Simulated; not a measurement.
**LiNH (quartet): one geometry, many settings at angle Li2–N1–H3 = 158.7°**

What do other methods and options give for LiNH (quartet) at this geometry, and how long do they take?

Method: the settings change from run to run; program: unnamed code, Gaussian basis.

24 further runs of the same task are left out: 14 for a known fault of the program, 5 that didn't finish, 5 set aside as unsound or not needed. Runs told in other sessions of the task aren't counted.

## (1) The system

The geometry derives from a PBE0/def2-TZVP stationary point (not a proven minimum). One angle is set to the value named; bond lengths are kept.

3 atoms, charge 0, spin multiplicity 4.

Atoms are counted from 1 here; the program's logs count them from 0.

Bond lengths: N1–Li2 2.110 Å, N1–H3 1.035 Å. Angles: Li2–N1–H3 158.7°.

## (2) CCSDT(Q)/B on ROHF/6-31G

in.yaml

```yaml
crystal:
  periodic: [false, false, false]
  atoms:
    - {symbol: N, position_ang: [-0.193754, 0.000000, 0.352030]}
    - {symbol: Li, position_ang: [0.196175, 0.000000, -1.721526]}
    - {symbol: H, position_ang: [-0.002421, 0.000000, 1.369496]}
basis:
  gaussian: {orbitals: 6-31G}
magnetization: {spin_polarized: false, initial_magnetization: 3}
correlation: {method: ccsdt_q_b, electrons: outside_noble_gas, diis_vectors: 12}
```

Command:

```bash
$ dft run in.yaml --threads 1 --pin off --events-out ev --progress --plain --max-ram 2393MiB
```

Log:

```text
Functional definition: HF
  name "HF"
  cite "Fock, Z. Phys. 61, 126 (1930) doi:10.1007/BF01340294"
  parent pbe
  exchange = exact_x
  correlation = 0
436 factors; integrals over basis functions are off by at most 1.9e-7 eV
mean field evaluation 1: about -1696.8854 eV, gradient 9.2e0 eV
mean field evaluation 2: about -1696.8938 eV, gradient 9.2e0 eV
mean field evaluation 4: about -1697.3818 eV, gradient 9.3e-1 eV
mean field evaluation 8: about -1697.3919 eV, gradient 4.7e-3 eV
mean field evaluation 16: about -1697.3798 eV, gradient 2.7e-1 eV
mean field evaluation 32: about -1695.8234 eV, gradient 8.6e-1 eV
mean field evaluation 64: about -1695.8689 eV, gradient 4.0e0 eV
mean field -1697.39191453 eV, -62.3780023253 hartree, gradient 2.2e-6 eV, S^2 3.750000; 5 other end points of the search recorded, 0 dependent functions left out
mean field evaluation 96: about -1691.6727 eV, gradient 2.6e0 eV
mean field evaluation 128: about -1688.8214 eV, gradient 6.7e0 eV
determinant -1697.39191453 eV, -62.3780023253 hartree, with singles and doubles -1699.45868250 eV, -62.4539546474 hartree
determinant -1695.76237985 eV, -62.3181180304 hartree, with singles and doubles -1697.83225683 eV, -62.3941846064 hartree
determinant -1695.74506962 eV, -62.3174818911 hartree, with singles and doubles -1697.82189749 eV, -62.3938039077 hartree
determinant -1695.01527689 eV, -62.2906625030 hartree, with singles and doubles -1697.17712940 eV, -62.3701091176 hartree
2 core orbitals not correlated: weight in the atoms' cores, before any rotation towards them, 1.000 or more for the frozen orbitals, at most 0.000 for the correlated occupied ones
reference -1697.39191453 eV, -62.3780023253 hartree; 5, 2 occupied and 13, 16 virtual orbitals, 436 factors
second order -1.58533189 eV of doubles, -0.07387914 eV of singles
cycle   1  -1.93173533 eV  change   -2.7e-1 eV  update   4.0e-2
cycle   2  -2.06329695 eV  change   -1.3e-1 eV  update   1.8e-2
cycle   3  -2.08480117 eV  change   -2.2e-2 eV  update   8.3e-3
cycle   4  -2.08827890 eV  change   -3.5e-3 eV  update   4.6e-3
cycle   5  -2.08902563 eV  change   -7.5e-4 eV  update   1.9e-3
cycle   6  -2.08942399 eV  change   -4.0e-4 eV  update   8.2e-4
cycle   7  -2.08954459 eV  change   -1.2e-4 eV  update   3.5e-4
cycle   8  -2.08951089 eV  change    3.4e-5 eV  update   1.5e-4
cycle   9  -2.08946841 eV  change    4.2e-5 eV  update   6.7e-5
cycle  10  -2.08945831 eV  change    1.0e-5 eV  update   2.9e-5
cycle  11  -2.08945982 eV  change   -1.5e-6 eV  update   1.4e-5
cycle  12  -2.08946118 eV  change   -1.4e-6 eV  update   7.5e-6
cycle  13  -2.08946026 eV  change    9.3e-7 eV  update   3.8e-6
cycle  14  -2.08946024 eV  change    1.5e-8 eV  update   1.9e-6
cycle  15  -2.08946041 eV  change   -1.6e-7 eV  update   8.9e-7
cycle  16  -2.08946041 eV  change   -9.5e-9 eV  update   3.9e-7
perturbative correction -0.00216784 eV, -0.0000796665 hartree
Total energy: -1699.48354278 eV, -62.4548682458 hartree
```

It took 1.2 s on 1 thread of AMD EPYC 9B45, shared host.

From the report: correlation -2.0916 eV; T1 0.020; largest double amplitude 0.03.

## (3) NEVPT2(3,4)/6-31G

in.yaml, as its differences from that of step 2:

```diff
@@ -9,2 +9,3 @@
 magnetization: {spin_polarized: false, initial_magnetization: 3}
-correlation: {method: ccsdt_q_b, electrons: outside_noble_gas, diis_vectors: 12}
+correlation: {method: sc_nevpt2, electrons: outside_noble_gas, active_space: {window: {electrons: 3, orbitals: 4}}}
+scf: {lower_state_search: off}
```

Same command.

Log:

```text
Functional definition: HF
  name "HF"
  cite "Fock, Z. Phys. 61, 126 (1930) doi:10.1007/BF01340294"
  parent pbe
  exchange = exact_x
  correlation = 0
these checks for a lower state are left out or cut short: stability, starts, cluster_reference, orbital_swaps, neighbouring_geometries, increment
290 factors; integrals over basis functions are off by at most 3.3e-4 eV
mean field evaluation 1: about -1696.8854 eV, gradient 9.2e0 eV
mean field evaluation 2: about -1696.8938 eV, gradient 9.2e0 eV
mean field evaluation 4: about -1697.3818 eV, gradient 9.3e-1 eV
mean field evaluation 8: about -1697.3919 eV, gradient 4.7e-3 eV
mean field -1697.39191478 eV, -62.3780023347 hartree, gradient 2.2e-6 eV, S^2 3.750000; 0 other end points of the search recorded, 0 dependent functions left out
reference -1697.39191478 eV, -62.3780023347 hartree; 7, 4 occupied and 13, 16 virtual orbitals, 290 factors
state -1697.39191478 eV, -62.3780023347 hartree
state -1697.39191478 eV, -62.3780023347 hartree; corrected -1699.03975469 eV, -62.4385593344 hartree
WARN: 1 active orbitals are nearly empty or full. The corrections depend on them more than the energy does, and are more stable in an active space without them
Total energy: -1699.03975469 eV, -62.4385593344 hartree
Checks for a lower state left out: stability, starts, cluster_reference, orbital_swaps, neighbouring_geometries, increment
```

Run time: 0.09 s. Hardware: 1 thread of AMD EPYC 9B45, shared host.

From the report: 3 determinants; active occupations 1.00, 1.00, 1.00, 0.00. The report marks this result as in doubt.

## (4) NEVPT2(5,6)/6-31G

in.yaml

```yaml
crystal:
  periodic: [false, false, false]
  atoms:
    - {symbol: N, position_ang: [-0.193754, 0.000000, 0.352030]}
    - {symbol: Li, position_ang: [0.196175, 0.000000, -1.721526]}
    - {symbol: H, position_ang: [-0.002421, 0.000000, 1.369496]}
basis:
  gaussian: {orbitals: 6-31G, fitting: {mean_field: def2-universal-jkfit}}
magnetization: {spin_polarized: false, initial_magnetization: 3}
correlation: {method: sc_nevpt2, electrons: outside_noble_gas, active_space: {window: {electrons: 5, orbitals: 6}, states: [{multiplicity: 4, weights: [0.5, 1, 1, 1]}, {multiplicity: 6, weights: [1]}], root: 3}}
output: {forces: true}
```

Launched as before.

Log:

```text
Functional definition: HF
  name "HF"
  cite "Fock, Z. Phys. 61, 126 (1930) doi:10.1007/BF01340294"
  parent pbe
  exchange = exact_x
  correlation = 0
146 factors; integrals over basis functions are off by at most 5.9e-2 eV
mean field evaluation 1: about -1696.8932 eV, gradient 9.2e0 eV
mean field evaluation 2: about -1697.3357 eV, gradient 3.5e0 eV
mean field evaluation 4: about -1697.3907 eV, gradient 2.6e-1 eV
mean field evaluation 8: about -1697.2556 eV, gradient 1.3e0 eV
mean field -1697.39174394 eV, -62.3779960563 hartree, gradient 8.4e-7 eV, S^2 3.750000; 2 other end points of the search recorded, 0 dependent functions left out
reference -1697.39174394 eV, -62.3779960563 hartree; 7, 4 occupied and 13, 16 virtual orbitals, 146 factors
state -1697.13721069 eV, -62.3686421320 hartree
state -1695.72076982 eV, -62.3165888901 hartree
state -1695.67735266 eV, -62.3149933387 hartree
state -1692.70944362 eV, -62.2059246935 hartree
state -1697.13721069 eV, -62.3686421320 hartree; corrected -1698.82181773 eV, -62.4305502987 hartree
state -1695.72076982 eV, -62.3165888901 hartree; corrected -1697.30358206 eV, -62.3747561670 hartree
state -1695.67735266 eV, -62.3149933387 hartree; corrected -1697.30086629 eV, -62.3746563642 hartree
state -1692.70944362 eV, -62.2059246935 hartree; corrected -1694.52289655 eV, -62.2725678594 hartree
state -1685.97501389 eV, -61.9584389656 hartree
state -1685.97501389 eV, -61.9584389656 hartree; corrected -1688.07145546 eV, -62.0354817724 hartree
the calculation of the forces begins
Total energy: -1694.52289655 eV, -62.2725678594 hartree
Atom 0 at    -0.193754     0.000000     0.352030 Å, force    -0.798469     0.000000    -0.068795 eV/Å
Atom 1 at     0.196175     0.000000    -1.721526 Å, force     0.294657    -0.000000    -0.561632 eV/Å
Atom 2 at    -0.002421     0.000000     1.369496 Å, force     0.503812    -0.000000     0.630427 eV/Å
Dipole moment:     0.002779     0.000000     1.168462 e Å
```

It took 0.3 s on 1 thread of AMD EPYC 9B45, shared host.

From the report: 46 determinants; active occupations (of the averaged states) 1.55, 1.22, 1.00, 0.56, 0.44, 0.22.

## (5) BCCD(T) on ROHF/6-31G

in.yaml

```yaml
crystal:
  periodic: [false, false, false]
  atoms:
    - {symbol: N, position_ang: [-0.193754, 0.000000, 0.352030]}
    - {symbol: Li, position_ang: [0.196175, 0.000000, -1.721526]}
    - {symbol: H, position_ang: [-0.002421, 0.000000, 1.369496]}
basis:
  gaussian: {orbitals: 6-31G}
magnetization: {spin_polarized: false, initial_magnetization: 3}
correlation: {method: bccd_t, electrons: valence}
```

The command is unchanged.

Log:

```text
Functional definition: HF
  name "HF"
  cite "Fock, Z. Phys. 61, 126 (1930) doi:10.1007/BF01340294"
  parent pbe
  exchange = exact_x
  correlation = 0
290 factors; integrals over basis functions are off by at most 3.3e-4 eV
mean field evaluation 1: about -1696.8854 eV, gradient 9.2e0 eV
mean field evaluation 2: about -1696.8938 eV, gradient 9.2e0 eV
mean field evaluation 4: about -1697.3818 eV, gradient 9.3e-1 eV
mean field evaluation 8: about -1697.3919 eV, gradient 4.7e-3 eV
mean field evaluation 16: about -1697.3798 eV, gradient 2.7e-1 eV
mean field evaluation 32: about -1695.7623 eV, gradient 2.4e-4 eV
mean field -1697.39191478 eV, -62.3780023347 hartree, gradient 2.2e-6 eV, S^2 3.750000; 2 other end points of the search recorded, 0 dependent functions left out
mean field evaluation 64: about -1697.5292 eV, gradient 2.5e-1 eV
mean field evaluation 96: about -1693.1154 eV, gradient 2.5e-2 eV
determinant -1697.39191478 eV, -62.3780023347 hartree, with singles and doubles -1699.44904466 eV, -62.4536004633 hartree
determinant -1695.76234677 eV, -62.3181168148 hartree, with singles and doubles -1697.84119163 eV, -62.3945129544 hartree
determinant -1695.74503418 eV, -62.3174805889 hartree, with singles and doubles -1697.83078025 eV, -62.3941303433 hartree
1 core orbitals not correlated: weight in the atoms' cores, before any rotation towards them, 1.000 or more for the frozen orbitals, at most 0.000 for the correlated occupied ones
reference -1697.39191478 eV, -62.3780023347 hartree; 6, 3 occupied and 13, 16 virtual orbitals, 290 factors
second order -1.59441437 eV of doubles, -0.07391356 eV of singles
cycle   1  -2.06615767 eV  change   -4.1e-2 eV  update   1.7e-2
cycle   2  -2.07191095 eV  change   -5.8e-3 eV  update   7.4e-3
cycle   3  -2.07363970 eV  change   -1.7e-3 eV  update   3.0e-3
cycle   4  -2.07406383 eV  change   -4.2e-4 eV  update   1.1e-3
cycle   5  -2.07412995 eV  change   -6.6e-5 eV  update   3.5e-4
cycle   6  -2.07419108 eV  change   -6.1e-5 eV  update   1.4e-4
cycle   7  -2.07419971 eV  change   -8.6e-6 eV  update   4.2e-5
cycle   8  -2.07419993 eV  change   -2.2e-7 eV  update   1.7e-5
cycle   9  -2.07419994 eV  change   -5.8e-9 eV  update   6.1e-6
perturbative correction -0.01991954 eV, -0.0007320295 hartree
Total energy: -1699.48603426 eV, -62.4549598060 hartree
```

It took 0.36 s on 1 thread of AMD EPYC 9B45, shared host.

From the report: correlation -2.0941 eV; largest double amplitude 0.03.

## (6) BCCD on UHF/pcseg-2

in.yaml

```yaml
crystal:
  periodic: [false, false, false]
  atoms:
    - {symbol: N, position_ang: [-0.193754, 0.000000, 0.352030]}
    - {symbol: Li, position_ang: [0.196175, 0.000000, -1.721526]}
    - {symbol: H, position_ang: [-0.002421, 0.000000, 1.369496]}
basis:
  gaussian: {orbitals: pcseg-2}
magnetization: {spin_polarized: true, initial_magnetization: 3}
correlation: {method: bccd, electrons: outside_noble_gas}
output: {forces: true}
```

Same command.

Log:

```text
Functional definition: HF
  name "HF"
  cite "Fock, Z. Phys. 61, 126 (1930) doi:10.1007/BF01340294"
  parent pbe
  exchange = exact_x
  correlation = 0
417 factors; integrals over basis functions are off by at most 9.3e-4 eV
mean field evaluation 1: about -1697.6917 eV, gradient 8.7e0 eV
mean field evaluation 2: about -1697.6997 eV, gradient 8.7e0 eV
mean field evaluation 4: about -1698.4025 eV, gradient 8.8e-1 eV
mean field evaluation 8: about -1698.4330 eV, gradient 6.4e-3 eV
mean field evaluation 16: about -1698.3975 eV, gradient 8.8e-1 eV
mean field evaluation 32: about -1696.8181 eV, gradient 7.3e-1 eV
mean field evaluation 64: about -1696.8351 eV, gradient 8.4e-4 eV
mean field -1698.43301198 eV, -62.4162619510 hartree, gradient 1.4e-6 eV, S^2 3.766731; 2 other end points of the search recorded, 0 dependent functions left out
determinant -1698.43301198 eV, -62.4162619510 hartree, with singles and doubles -1702.65551312 eV, -62.5714360057 hartree
determinant -1696.84710207 eV, -62.3579808370 hartree, with singles and doubles -1701.06950930 eV, -62.5131514403 hartree
determinant -1696.83506147 eV, -62.3575383528 hartree, with singles and doubles -1701.05774442 eV, -62.5127190889 hartree
2 core orbitals not correlated: weight in the atoms' cores, before any rotation towards them, 1.000 or more for the frozen orbitals, at most 0.000 for the correlated occupied ones
reference -1698.43301198 eV, -62.4162619510 hartree; 5, 2 occupied and 52, 55 virtual orbitals, 417 factors
second order -3.66532293 eV of doubles, -0.00000000 eV of singles
cycle   1  -4.17709258 eV  change   -3.7e-1 eV  update   1.9e-2
cycle   2  -4.18862034 eV  change   -1.2e-2 eV  update   9.7e-3
cycle   3  -4.19033464 eV  change   -1.7e-3 eV  update   5.3e-3
cycle   4  -4.19042877 eV  change   -9.4e-5 eV  update   1.8e-3
cycle   5  -4.19013430 eV  change    2.9e-4 eV  update   5.1e-4
cycle   6  -4.19004147 eV  change    9.3e-5 eV  update   1.7e-4
cycle   7  -4.19004090 eV  change    5.7e-7 eV  update   5.4e-5
cycle   8  -4.19002684 eV  change    1.4e-5 eV  update   1.7e-5
cycle   9  -4.19002395 eV  change    2.9e-6 eV  update   5.8e-6
cycle  10  -4.19002453 eV  change   -5.8e-7 eV  update   2.3e-6
cycle  11  -4.19002463 eV  change   -9.2e-8 eV  update   1.2e-6
cycle  12  -4.19002465 eV  change   -2.7e-8 eV  update   6.7e-7
the calculation of the forces begins
Total energy: -1702.62303663 eV, -62.5702425168 hartree
Atom 0 at    -0.193754     0.000000     0.352030 Å, force     0.225729    -0.000000     0.250680 eV/Å
Atom 1 at     0.196175     0.000000    -1.721526 Å, force    -0.054722     0.000000    -0.063251 eV/Å
Atom 2 at    -0.002421     0.000000     1.369496 Å, force    -0.171007     0.000000    -0.187429 eV/Å
Dipole moment:    -0.155946    -0.000000     1.065003 e Å
```

Wall time 2.6 s (1 thread of AMD EPYC 9B45, shared host); peak memory 0.3 GiB.

From the report: ⟨S²⟩ of the determinant 3.767 (pure quartet: 3.75); correlation -4.1900 eV; largest double amplitude 0.02.

## (7) The runs in one table

Where basis and cores are those of an earlier FCI/6-31G run (-1699.4838 eV), and the records show the same count of frozen orbitals and kind of state, the miss against it is given; a blank cell means that this couldn't be shown. † marks a result that the program doubts.

```tsv
level	correlated	functions	energy (eV)	from FCI (meV)	time
CCSDT(Q)/B on ROHF/6-31G	outside noble gas	20	-1699.4835	0.3	1.2 s
NEVPT2(3,4)/6-31G †	outside noble gas	20	-1699.0398	444.1	0.09 s
NEVPT2(5,6)/6-31G (excited root 3 of an average)	outside noble gas	20	-1694.5229		0.3 s
BCCD(T) on ROHF/6-31G	valence	20	-1699.4860		0.36 s
BCCD on UHF/pcseg-2	outside noble gas	59	-1702.6230		2.6 s
```

## (8) What came out

```
quantity                        value
    runs                            5
quickest  NEVPT2(3,4)/6-31G †, 0.09 s
 slowest   BCCD on UHF/pcseg-2, 2.6 s
```

Total energies in different bases, with other cores or another treatment of relativity can't be set against each other. BCCD on UHF/pcseg-2 took 29 times as long as NEVPT2(3,4)/6-31G †; the jobs differ in more than the method. Among the correlated runs with a miss given, it spans +0 to +444 meV.
